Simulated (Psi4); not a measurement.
# A workflow on NH3 (ammonia)

Wanted: a geometry optimisation (TPSS/aug-cc-pVDZ), then vibrational wavenumbers of NH3 (ammonia). Input form: an ASE script.

The calculation is run with Psi4 1.11.

**What was measured.**

NIST CCCBDB quotes, for the gas: dipole moment 1.47 D.

The results are compared with them further down.

### 1 Starting point

NH3: 4 atoms, total charge 0, spin state singlet. As SMILES, `N`. The shape is that of a GFN2-xTB optimisation. The run starts from this shape.

Bond lengths: N1–H2 1.013 Å, N1–H3 1.013 Å, N1–H4 1.013 Å. Angles: H2–N1–H3 107.7°, H2–N1–H4 107.7°, H3–N1–H4 107.7°.

### 2 A structure relaxation at TPSS/aug-cc-pVDZ (density fitting) (run 1)

h3n_ase.py reads:

```python
import numpy as np
from ase.calculators.psi4 import Psi4
from ase import Atoms
from ase.optimize import BFGS

a = Atoms(['N', 'H', 'H', 'H'], positions=[
    [-0.068160, 0.242830, 0.108060],
    [0.491930, -0.300470, 0.753380],
    [-0.891960, -0.300620, -0.118350],
    [0.468190, 0.358250, -0.743090],
])
calc = Psi4(atoms=a, method='tpss', basis='aug-cc-pVDZ', memory='1600MB', num_threads=1, charge=0, multiplicity=1, label='h3n')
a.calc = calc

opt = BFGS(a)
done = opt.run(fmax=0.01, steps=60)
print('converged:', done)
for s, p in zip(a.symbols, a.positions):
    print(f'{s:2s} {p[0]:12.6f} {p[1]:12.6f} {p[2]:12.6f}')
```

On the command line:

```bash
$ python h3n_ase.py
```

h3n.dat:

```text
[...]
  Running in c1 symmetry.
[...]
  Nuclear repulsion =   11.807870794563875
[...]
  Multiplicity = 1
[...]
  Nalpha       = 5
  Nbeta        = 5
[...]
    Number of basis functions: 50
[...]
   @DF-RKS iter   1:   -56.25184351789447   -1.05965e-01   1.71851e-02 ADIIS/DIIS
[...]
   @DF-RKS iter   9:   -56.57250490949379   -1.77636e-13   1.16297e-09 DIIS
[...]
    Orbital Energies [Eh]
    ---------------------
    Doubly Occupied:
       1A    -14.105712     2A     -0.794978     3A     -0.416789
       4A     -0.416782     5A     -0.232043
[...]
  @DF-RKS Final Energy:   -56.57250490949379
   => Energetics <=
    Nuclear Repulsion Energy =             11.8078707945638754
    One-Electron Energy =                 -99.3328394733281073
    Two-Electron Energy =                  38.9636550105426878
    DFT Exchange-Correlation Energy =      -8.0111912412722557
    Empirical Dispersion Energy =           0.0000000000000000
    VV10 Nonlocal Energy =                  0.0000000000000000
    Total Energy =                        -56.5725049094937944
[...]
 Multipole Moments:
 ------------------------------------------------------------------------------------
     Multipole            Electronic (a.u.)      Nuclear  (a.u.)        Total (a.u.)
 ------------------------------------------------------------------------------------
 L = 1.  Multiply by 2.5417464519 to convert [e a0] to [Debye]
 Dipole X            :         -0.0820404            0.2298780            0.1478376
 Dipole Y            :          0.2928160           -0.8204276           -0.5276116
 Dipole Z            :          0.1301985           -0.3647932           -0.2345948
 Magnitude           :                                                    0.5960408
[...]
  -Total Gradient:
     Atom            X                  Y                   Z
    ------   -----------------  -----------------  -----------------
       1       -0.000015060999     0.000038317116     0.000021152296
       2        0.000007463341    -0.000018587572     0.000007706710
       3       -0.000004310486    -0.000016052325    -0.000005702835
       4        0.000014755557    -0.000003581235    -0.000024502066
[...]
```

On the terminal:

```text
Step     Time          Energy          fmax
BFGS:    0 hh:mm:ss    -1539.404505        0.669688
BFGS:    1 hh:mm:ss    -1539.413640        0.250641
BFGS:    2 hh:mm:ss    -1539.414787        0.099702
BFGS:    3 hh:mm:ss    -1539.415412        0.096292
BFGS:    4 hh:mm:ss    -1539.416085        0.067483
BFGS:    5 hh:mm:ss    -1539.416255        0.023444
BFGS:    6 hh:mm:ss    -1539.416269        0.002380
converged: True
N     -0.074529     0.265964     0.118262
H      0.493820    -0.308185     0.749834
H     -0.889508    -0.308308    -0.121651
H      0.470192     0.350513    -0.746435
```

Run time: 51 s. Hardware: 1 thread of Intel Xeon Platinum 8375C at 2.90GHz (Ice Lake), shared host; peak memory 0.64 GiB.

The path in brief:

| step | energy from the first frame kept (eV) | largest force (eV/Å) |
| --- | --- | --- |
| 0 | 0.0000 | 0.6697 |
| 1 | -0.0091 | 0.2506 |
| 2 | -0.0103 | 0.0997 |
| 3 | -0.0109 | 0.0963 |
| 4 | -0.0116 | 0.0675 |
| 5 | -0.0117 | 0.0234 |
| 6 | -0.0118 | 0.0024 |

After the run. Bond lengths: N1–H2 1.025 Å, N1–H3 1.025 Å, N1–H4 1.025 Å. Angles: H2–N1–H3 105.7°, H2–N1–H4 105.7°, H3–N1–H4 105.7°.

### 3 The harmonic vibrations at TPSS/aug-cc-pVDZ (density fitting) (run 2)

h3n.xyz reads:

```xyz
4
H3N
N     -0.069666     0.248308     0.110475
H      0.498682    -0.325841     0.742047
H     -0.884646    -0.325964    -0.129438
H      0.475054     0.332856    -0.754222
```

run.py reads:

```python
import numpy as np
from ase.calculators.psi4 import Psi4
from ase.io import read
from ase.vibrations import Vibrations

atoms = read('h3n.xyz')
calc = Psi4(atoms=atoms, method='tpss', basis='aug-cc-pVDZ', memory='1600MB', num_threads=1, charge=0, multiplicity=1, label='h3n', reference='rks')
atoms.calc = calc

vib = Vibrations(atoms, delta=0.005)
vib.run()
vib.summary()
```

On the command line:

```bash
$ python run.py
```

h3n.dat:

```text
[...]
  Running in c1 symmetry.
[...]
  Nuclear repulsion =   11.824058727092535
[...]
  Multiplicity = 1
[...]
  Nalpha       = 5
  Nbeta        = 5
[...]
    Number of basis functions: 50
[...]
   @DF-RKS iter   1:   -56.25147905306161   -1.04846e-01   1.71998e-02 ADIIS/DIIS
[...]
   @DF-RKS iter   9:   -56.57249077635671   -3.04112e-12   8.73210e-09 DIIS
[...]
    Orbital Energies [Eh]
    ---------------------
    Doubly Occupied:
       1A    -14.105302     2A     -0.795508     3A     -0.417585
       4A     -0.416703     5A     -0.232033
[...]
  @DF-RKS Final Energy:   -56.57249077635671
   => Energetics <=
    Nuclear Repulsion Energy =             11.8240587270925346
    One-Electron Energy =                 -99.3623452970105632
    Two-Electron Energy =                  38.9787464967289026
    DFT Exchange-Correlation Energy =      -8.0129507031675811
    Empirical Dispersion Energy =           0.0000000000000000
    VV10 Nonlocal Energy =                  0.0000000000000000
    Total Energy =                        -56.5724907763567089
[...]
 Multipole Moments:
 ------------------------------------------------------------------------------------
     Multipole            Electronic (a.u.)      Nuclear  (a.u.)        Total (a.u.)
 ------------------------------------------------------------------------------------
 L = 1.  Multiply by 2.5417464519 to convert [e a0] to [Debye]
 Dipole X            :         -0.0812917            0.2298768            0.1485851
 Dipole Y            :          0.2926257           -0.8204281           -0.5278024
 Dipole Z            :          0.1264807           -0.3609374           -0.2344567
 Magnitude           :                                                    0.5963412
[...]
  -Total Gradient:
     Atom            X                  Y                   Z
    ------   -----------------  -----------------  -----------------
       1        0.001476459157     0.000516607882    -0.002858257044
       2        0.000171773510    -0.000041811829    -0.000202286573
       3       -0.000080403807    -0.000071591739     0.000057333406
       4       -0.001570160126    -0.000405621121     0.003004144399
[...]
```

Standard output:

```text
---------------------
  #    meV     cm^-1
---------------------
  0    2.3i     18.7i
  1    1.7i     13.9i
  2    0.9i      7.5i
  3    0.2       1.7
  4    2.0      15.9
  5    3.2      26.1
  6  131.4    1059.6
  7  203.3    1640.0
  8  203.3    1640.0
  9  417.8    3369.6
 10  433.2    3494.4
 11  433.3    3494.5
---------------------
Zero-point energy: 0.914 eV
```

Wall time 2.5 min (1 thread of Intel Xeon Platinum 8375C at 2.90GHz (Ice Lake), shared host); peak memory 0.88 GiB.

### 4 Results

```
                                        quantity         value
run 1, TPSS/aug-cc-pVDZ: total energy at the end  -56.57250 Eh
          run 1, TPSS/aug-cc-pVDZ: dipole moment        1.51 D
            run 1, TPSS/aug-cc-pVDZ: HOMO energy      -6.31 eV
            run 1, TPSS/aug-cc-pVDZ: LUMO energy      -0.62 eV
          run 1, TPSS/aug-cc-pVDZ: HOMO–LUMO gap       5.70 eV
```

The optimisation (run 1, TPSS/aug-cc-pVDZ) took 6 steps and changed the energy by -0.012 eV. The measured dipole moment is 1.47 D (NIST CCCBDB); the computed value is 0.04 D (3 %) too high.
